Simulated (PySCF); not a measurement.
# C5H8: NMR shifts and spin-spin couplings

What NMR shifts and spin-spin couplings should C5H8 (`C=CCC=C`) show?

Programs: PySCF 2.14.0, with density-fitted response routines of our own. Each step states its level of theory. These are calculated values for one molecule in the gas phase, unless marked as measured. Atoms count from 0, in the outputs and in this text.

## Step 1: Starting geometry

13 atoms, charge 0, multiplicity 1; geometry from: GFN2-xTB.

Bonds of the start (Å): C0–C1 1.32, C1–C2 1.50, C2–C3 1.50, C3–C4 1.32, C0–H5 1.08, C0–H6 1.08, C1–H7 1.08, C2–H8 1.09, C2–H9 1.09, C3–H10 1.08, C4–H11 1.08, C4–H12 1.08.

## Step 2: Shielding tensors: PBE0/pcSseg-1

What the job is given:

```
{"job": {"kind": "nmr", "xc": "PBE0", "basis": "pcSseg-1"}, "charge": 0, "multiplicity": 1}
C      2.297383     0.164725     0.427853
C      1.151631     0.452092    -0.159702
C      0.055544    -0.539389    -0.415759
C     -1.183301    -0.150333     0.335222
C     -2.332161     0.165937    -0.231005
H      2.530567    -0.835124     0.757442
H      3.055578     0.910003     0.599992
H      0.936267     1.463562    -0.479622
H     -0.163884    -0.572026    -1.486192
H      0.381216    -1.531985    -0.093673
H     -1.075390    -0.123474     1.411982
H     -2.460855     0.148701    -1.301356
H     -3.196982     0.447798     0.345538
```

Level: GIAO PBE0/pcSseg-1 NMR shielding, non-relativistic, gas phase.

**Question.** This job is followed by: B3LYP/pcJ-1 indirect spin-spin coupling, non-relativistic, gas phase. Predict these results of the whole session: 13C shifts against TMS (PBE0/pcSseg-1, means over atoms taken as alike); 1H shifts against TMS (PBE0/pcSseg-1, means over atoms taken as alike); largest coupling of the table (B3LYP/pcJ-1).

As calculated:

| quantity | value |
| --- | --- |
| 13C shifts against TMS (PBE0/pcSseg-1, means over atoms taken as alike) | 146.9, 122.0, 47.2 ppm |
| 1H shifts against TMS (PBE0/pcSseg-1, means over atoms taken as alike) | 5.98, 5.42, 5.28, 2.91 ppm |
| measured, and computed on the same scale | H7 δ 5.71, 5.98 ppm |
| largest coupling of the table (B3LYP/pcJ-1) | 1J(C,H) C0–H6, 163.1 Hz |

What this shows: C1, C3 (mean) (alkene CH) lies farthest downfield among carbon, at 146.9 ppm; the olefinic region. H7, H10 (mean) (hydrogen on an alkene CH) lies farthest downfield among hydrogen, at 5.98 ppm; a vinylic proton, deshielded by the sp2 carbon and the C=C anisotropy. At PBE0/pcSseg-1: Shielding is most anisotropic at C1, C3 (span 236 ppm, paramagnetic term -217 ppm). The one measured 1H shift is missed by +0.27 ppm (computed less measured, unscaled). Vibration, temperature and solvent are missing from the calculation, and it holds one conformer, so part of the miss against the measured shifts is not the functional's. Of the pairs tabulated at B3LYP/pcJ-1, C0–H6 (mean over like pairs) couples most strongly (163.1 Hz; Fermi contact 162.1 Hz). Couplings across rotatable bonds belong to this one conformer; where others are populated, the observed values are averages. The 2 measured couplings differ from the computed sizes by 0.8 Hz on average; vibrational averaging and surroundings are not included.

**Sources of the measured values.**

From Pretsch, Buehlmann, Badertscher, Structure Determination of Organic Compounds, 4th ed. (2009), for a solution: 1H shift of H7, H10 against TMS 5.71 ppm.

Wall times with 13 atoms in the input: PBE0/pcSseg-1 NMR shielding, 8.8 s; B3LYP/pcJ-1 indirect spin-spin coupling, 20 s. They ran on one thread (processor not recorded). The times give a sense of scale, and aren't a controlled comparison.
